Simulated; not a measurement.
# Data sheet: CaF$_{2}$ (DFT)

CaF2:
```xyz
3
Lattice="0.0000 2.7341 2.7341 2.7341 0.0000 2.7341 2.7341 2.7341 0.0000" Properties=species:S:1:pos:R:3 pbc="T T T"
Ca     0.0000     0.0000     0.0000
F      4.1012     4.1012     4.1012
F      1.3671     1.3671     1.3671
```

Space group Fm-3m (No. 225), fluorite; conventional cell a = 5.468 Å, b = 5.468 Å, c = 5.468 Å, α = 90.00°, β = 90.00°, γ = 90.00°.

Method: DFT-HSE06 with PAW potentials. Geometry: relaxed at this level of theory. Other levels are named where they apply.

Cell and energy:

- Volume per atom: 13.63 Å³
- Density: 3.17 g/cm³

Electronic structure:

- Band gap: 9.34 eV (indirect)
- Valence-band maximum: at X
- Conduction-band minimum: at Γ
- Smallest direct gap on the standard path: 9.61 eV

Mechanics:

- Bulk modulus (Birch–Murnaghan fit): 83.3 GPa
- Pressure derivative B′: 4.5

Charges:

- Bader charges: Ca +1.72, F -0.86 e

Measured values beside these (the calculation is for a static lattice, so differences also hold thermal and zero-point effects unless the basis says static lattice):

| quantity | measured | HSE06 | basis and source |
|---|---|---|---|
| gap (eV) | 11.80 | 9.34 | indirect; temperature not stated; as given in E. Cadelano, G. Cappellini, The European Physical Journal B (2011), arXiv:1107.5962 |
| a (Å) | 5.466 | 5.468 | temperature not stated; as given in M. Råsander, M. A. Moram, The Journal of Chemical Physics (2015), arXiv:1505.02379 |
| B₀ (GPa) | 83.0 | 83.3 | temperature not stated; as given in On the Morphology of Group II Metal Fluoride Nanocrystals at Finite Temperature and Partial Pressure of HF, PMC6154342 |

The HSE06 relaxation kept the symmetry of its start. The hybrid was solved on a coarse mesh, the path and, where they were found, the r²SCAN edge points; its band edges are the extreme levels among these.

Potentials: the earlier of the program's two PAW sets. The files were generated under PBE; for other functionals the program regenerates the frozen cores, and for LDA and PBEsol the local potential too.
